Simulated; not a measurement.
System: antiferromagnetic bcc Cr. Method: PBE0-D3(BJ) (plane waves, PAW).

Run with plane-wave cutoff 460 eV, 10×10×10 k mesh, Fermi–Dirac smearing 0.05 eV, spin-polarised with opposed moments, scalar-relativistic PAW data made under PBE.

Cell (relaxed at this level):

```
CELL_PARAMETERS angstrom
      2.99404     0.00000     0.00000
      0.00000     2.99404     0.00000
      0.00000     0.00000     2.99404
ATOMIC_POSITIONS crystal
  Cr 0.00000 0.00000 0.00000
  Cr 0.50000 0.50000 0.50000
```
Starting moments (μB, in the order of the record's atoms Cr Cr): 1.5 -1.5.

Estimate the bulk modulus B0, magnetic moment (largest site, within a sphere) and pressure derivative B′ of the bulk modulus that the calculation returns.


* **bulk modulus B0**: 117 GPa
* **magnetic moment (largest site, within a sphere)**: 3.03 μB
* **pressure derivative B′ of the bulk modulus**: 4.9

Measured, for comparison: bulk modulus 194 GPa (corrected for temperature and zero-point phonon effects, our sources range from 174 to 205; as tabulated in Levämäki et al. (2014), arXiv:1402.3671). Computed (rounded) less measured: bulk modulus not scored (sources differ).

Note: this run ends in a gapped state (0.52 eV on the k mesh used) with large moments, whereas real chromium is a metal, and the values above belong to that state; the cell is over a tenth larger in volume than the published one: an overestimate by this level, which goes with the large moments of the state it finds; the commensurate order stands in for chromium's spin-density wave, and the size of the moments varies much between levels; the collinear magnetic order is the start's and need not be the measured one.

Moments are spin moments.

Static lattice: no zero-point or thermal effects.
